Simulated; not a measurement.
**NO radical: from a rough start to a minimum**

What shape does NO radical take? The plan is to relax it, then compute its harmonic vibrations to see whether it is a minimum and to get the zero-point energy and entropy.

Computed with an electronic-structure code, Gaussian basis. Level: UKS PBE0-D4/def2-TZVP.

Levels to be run: relaxation at PBE0-D4/def2-TZVP; harmonic vibrations at the same level.

1 further run of the same task is left out (set aside as unsound or not needed).

**Measured values to compare with.**

Nitric oxide is a stable gaseous radical with a regular $^2\Pi$ ground state, the $^2\Pi_{1/2}$ component lying below $^2\Pi_{3/2}$ [1]. Its electric dipole moment is small, $0.15872 \pm 0.00002$ D, a value quoted from earlier work [1].

The rotational and fine-structure constants come from high-resolution spectroscopy, with $1\sigma$ uncertainties. A joint fit to several isotopologues gives $Y_{01} = 51111.1842 \pm 0.0011$ MHz for $^{14}$N$^{16}$O [1]. This Dunham coefficient is close to, but not identical with, the Born–Oppenheimer equilibrium rotational constant. The same fit gives an equilibrium spin-orbit constant of $3695477.03 \pm 0.21$ MHz [1]. For $^{14}$N$^{18}$O in its vibrational ground state, terahertz measurements at room temperature on gas enriched to 97% in $^{18}$O give $3691991.767 \pm 0.053$ MHz [1]. The two differ by about 3485 MHz, mostly because the second is averaged over zero-point vibration; a calculation at the equilibrium bond length is therefore better compared with the first.

The magnetic hyperfine constants of $^{14}$N, measured in $^{14}$N$^{18}$O ($v=0$), are $a = 84.214 \pm 0.039$ MHz for the nuclear spin-orbital term, $b_F = 22.425 \pm 0.14$ MHz for the Fermi contact term, and $c = -58.871 \pm 0.2$ MHz and $d = 112.585 \pm 0.011$ MHz for the dipolar terms [1]. For $^{17}$O, the joint fit gives $a = -173.0583 \pm 0.01$ MHz, $b_F = -35.460 \pm 0.11$ MHz, $c = 92.871 \pm 0.17$ MHz and $d = -206.1216 \pm 0.007$ MHz [1]. All four signs are reversed between the nuclei, as their magnetic moments have opposite signs.

The quadrupole coupling constants of $^{14}$N in $^{14}$N$^{18}$O are $eQq_1 = -1.837 \pm 0.027$ MHz (axial) and $eQq_2 = 23.76 \pm 0.74$ MHz (perpendicular) [1]. The corresponding $^{17}$O values are $-1.425 \pm 0.047$ MHz and $-30.02 \pm 1.6$ MHz [1].

At the nitrogen K-edge, the static soft X-ray absorption spectrum of the gas, recorded with a high-harmonic source, has a strong peak at 399.8 eV and weak peaks around 407.5 eV [2]. They are assigned, with the help of ab initio calculations, to excitation of a nitrogen 1s electron into the $2\pi$ orbital and into Rydberg orbitals, respectively [2]. The measured spectrum agrees well with a synchrotron reference [2].

Sources

[1] "Terahertz spectroscopy of N$^{18}$O and isotopic invariant fit of several nitric oxide isotopologs" (2014, arXiv:1412.4974)
[2] "Real-time observation of electronic, vibrational, and rotational dynamics in nitric oxide with attosecond soft X-ray pulses at 400 eV" (2019, arXiv:1904.10456)

Compared below:

From “Elucidating NOx Surface Chemistry at the Anatase (101) Surface in TiO2 Nanoparticles”, 2022, pmc:9841571, for the gas of NO: vibrational band 1876 cm⁻¹.

NIST CCCBDB Release 22 (SRD 101), experimental dipoles reports, for the gas of NO: dipole moment 0.159 D.

CRC Handbook of Chemistry and Physics reports, for the gas of NO at 298.15 K: entropy 210.8 J/mol/K.

The runs below are set against these values where they give the same quantity.

**1. The system as given**

2 atoms, charge 0, spin multiplicity 2.

Atoms are counted from 1 here; the program's logs count them from 0.

Bond lengths: N1–O2 1.155 Å.

As a file:

```xyz
2

N    -0.49023    0.17945   -0.24733
O     0.49023   -0.17945    0.24733
```

The start is a GFN2-xTB geometry.

**2. Relaxation at PBE0-D4/def2-TZVP**

File in.yaml:

```yaml
crystal:
  periodic: [false, false, false]
  atoms:
    - {symbol: N, position_ang: [-0.490230, 0.179450, -0.247330]}
    - {symbol: O, position_ang: [0.490230, -0.179450, 0.247330]}
basis:
  gaussian: {orbitals: def2-TZVP}
magnetization: {spin_polarized: true, initial_magnetization: 1}
hamiltonian: {xc: pbe0, dispersion: d4}
relax: {f_tol: 0.005, max_steps: 150}
```

The run is started by

```bash
dft run in.yaml --threads 2 --pin off --events-out ev --progress --plain --max-ram 32768MiB --backend cpu
```

The program printed, shortened:

```text
Functional definition: PBE0
  name "PBE0"
  cite "Adamo & Barone, J. Chem. Phys. 110, 6158 (1999) doi:10.1063/1.478522"
  cite "Perdew, Burke & Ernzerhof, Phys. Rev. Lett. 77, 3865 (1996) doi:10.1103/PhysRevLett.77.3865"
  parent pbe
[...]
306 factors; their error is unknown
[...]
mean field -3532.20419383 eV, -129.8061099091 hartree, gradient 1.3e-5 eV, S^2 0.753629; 0 other end points of the search recorded, 0 dependent functions left out
[...]
reference -3532.20420673 eV, -129.8061103834 hartree; 8, 7 occupied and 54, 55 virtual orbitals, 306 factors
relax step   1: F+E_penalty+E_count = -3532.21120617 eV  Δ(F+E_penalty+E_count) = +0.000e0 eV  max|allowed force component| = 1.416e0 eV/Å  Δτ_max = 0.0000 Å  (30 SCF iters, accepted)
[...]
relax step   2: F+E_penalty+E_count = -3532.22437984 eV  Δ(F+E_penalty+E_count) = -1.317e-2 eV  max|allowed force component| = 1.098e-1 eV/Å  Δτ_max = 0.0072 Å  (36 SCF iters, accepted)
[...]
relax step   3: F+E_penalty+E_count = -3532.22445405 eV  Δ(F+E_penalty+E_count) = -7.420e-5 eV  max|allowed force component| = 4.427e-3 eV/Å  Δτ_max = 0.0006 Å  (36 SCF iters, accepted)
306 factors; their error is unknown
mean field -3532.21744135 eV, -129.8065967465 hartree, gradient 1.1e-5 eV, S^2 0.753480; 1 other end points of the search recorded, 0 dependent functions left out
[...]
reference -3532.21745418 eV, -129.8065972180 hartree; 8, 7 occupied and 54, 55 virtual orbitals, 306 factors
Total energy: -3532.22446688 eV, -129.8068549300 hartree
Atom 0 at    -0.483598     0.177022    -0.243984 Å, force    -0.004427     0.001621    -0.002234 eV/Å
Atom 1 at     0.483598    -0.177022     0.243984 Å, force     0.004427    -0.001621     0.002234 eV/Å
Dipole moment:     0.024827    -0.009088     0.012526 e Å
```

Run time: 3.3 s. Hardware: 2 threads, shared host.

The steps of the relaxation:

| step | energy from step 1 (eV) | largest force component (eV/Å) |
| --- | --- | --- |
| 1 | 0.0000 | 1.4162 |
| 2 | -0.0132 | 0.1098 |
| 3 | -0.0132 | 0.0044 |

The bond:

| bond | before (Å) | after (Å) | change (Å) |
| --- | --- | --- | --- |
| N1–O2 | 1.155 | 1.140 | -0.016 |

Mulliken charges of the relaxed molecule (report file):

| atom | value (e) |
| --- | --- |
| N1 | 0.06 |
| O2 | -0.06 |

**3. Vibrations by finite differences**

File in.yaml:

```yaml
crystal:
  periodic: [false, false, false]
  atoms:
    - {symbol: N, position_ang: [-0.483598, 0.177022, -0.243984]}
    - {symbol: O, position_ang: [0.483598, -0.177022, 0.243984]}
basis:
  gaussian: {orbitals: def2-TZVP}
magnetization: {spin_polarized: true, initial_magnetization: 1}
hamiltonian: {xc: pbe0, dispersion: d4}
phonons: {temperatures: {t_min: 298.15, t_max: 900, t_step: 200}}
```

Same command.

The program printed, shortened:

```text
Functional definition: PBE0
  name "PBE0"
  cite "Adamo & Barone, J. Chem. Phys. 110, 6158 (1999) doi:10.1063/1.478522"
  cite "Perdew, Burke & Ernzerhof, Phys. Rev. Lett. 77, 3865 (1996) doi:10.1103/PhysRevLett.77.3865"
  parent pbe
[...]
306 factors; their error is unknown
[...]
mean field -3532.21744135 eV, -129.8065967466 hartree, gradient 1.1e-5 eV, S^2 0.753480; 0 other end points of the search recorded, 0 dependent functions left out
[...]
reference -3532.21745418 eV, -129.8065972182 hartree; 8, 7 occupied and 54, 55 virtual orbitals, 306 factors
[...]
306 factors; their error is unknown
mean field -3532.21744136 eV, -129.8065967471 hartree, gradient 3.0e-6 eV, S^2 0.753480; 0 other end points of the search recorded, 0 dependent functions left out
[...]
reference -3532.21745419 eV, -129.8065972187 hartree; 8, 7 occupied and 54, 55 virtual orbitals, 306 factors
[...]
306 factors; their error is unknown
mean field -3532.21710244 eV, -129.8065842920 hartree, gradient 1.3e-6 eV, S^2 0.753503; 0 other end points of the search recorded, 0 dependent functions left out
[...]
reference -3532.21711528 eV, -129.8065847639 hartree; 8, 7 occupied and 54, 55 virtual orbitals, 306 factors
[...]
306 factors; their error is unknown
mean field -3532.21707240 eV, -129.8065831879 hartree, gradient 2.6e-6 eV, S^2 0.753457; 0 other end points of the search recorded, 0 dependent functions left out
[...]
reference -3532.21708522 eV, -129.8065836590 hartree; 8, 7 occupied and 54, 55 virtual orbitals, 306 factors
Total energy: -3532.22446688 eV, -129.8068549302 hartree
Atom 0 at    -0.483598     0.177022    -0.243984 Å, force    -0.004359     0.001595    -0.002199 eV/Å
Atom 1 at     0.483598    -0.177022     0.243984 Å, force     0.004359    -0.001595     0.002199 eV/Å
Dipole moment:     0.024827    -0.009088     0.012526 e Å
Vibrations: 2030.74 cm⁻¹, zero-point energy 0.125890 eV
```

It took 7 s on 2 threads, shared host.

Motions are named by where the mode's potential energy lies. The modes, unscaled (a negative number is an imaginary wavenumber):

| mode | cm⁻¹ | motion |
| --- | --- | --- |
| 1 | 2031 | N–O stretch |

Ideal gas, rigid rotor and harmonic oscillator at 298.15 K and 1 bar, with symmetry number 1:

| term | value |
| --- | --- |
| zero-point energy | 2.9 kcal/mol |
| H(298) − E | 5.0 kcal/mol |
| entropy, electronic degeneracy | 11.5 J/(mol K) |
| entropy, translation | 151.3 J/(mol K) |
| entropy, rotation | 48.1 J/(mol K) |
| entropy, vibration | 0.0 J/(mol K) |
| entropy, total | 210.9 J/(mol K) |

**4. Summary of results**

| quantity | value |
| --- | --- |
| point group | C∞v |
| steps | 3 |
| shift from the start (rms) | 0.008 Å |
| total energy | -3532.2245 eV |
| dispersion term | -7 meV |
| dipole moment | 0.14 D |
| wavenumber | 2031 cm⁻¹ |
| zero-point energy | 2.9 kcal/mol |
| entropy at 298.15 K | 210.9 J/(mol K) |

**Reading.** The relaxed geometry lies 0.008 Å (rms) from the start; N1–O2 went from 1.155 to 1.140 Å. All wavenumbers are real, so the end point is a minimum. The stiffest mode, 2031 cm⁻¹, is an N–O stretch. Harmonic hybrid wavenumbers usually lie a few per cent above measured fundamentals.

Measured bands beside the harmonic value that lies nearest after scaling by 0.96 (printed unscaled): 1876 cm⁻¹ (quoted in “Elucidating NOx Surface Chemistry at the Anatase (101) Surface in TiO2 Nanoparticles”, 2022, pmc:9841571), calculated 2031 cm⁻¹. The calculated value lies +8.2 % away; anharmonicity is left out, and bands are matched by nearness alone, so a match can be wrong and a large miss can look smaller than it is.

A measured value is 0.159 D (NIST CCCBDB Release 22 (SRD 101), experimental dipoles). The calculated dipole of 0.14 D is off by -0.02 D. 3 values of this kind are on record (0.157 to 0.159 D); this one was drawn at random.

A measured value is 210.8 J/mol/K (298.15 K; CRC Handbook of Chemistry and Physics). The calculated entropy at 298.15 K of 210.88 J/mol/K is off by +0.08 J/mol/K.

Hardware for the timed run behind this: 2 threads of AMD EPYC 7R13. The machine was shared with other jobs. The program was a development build.
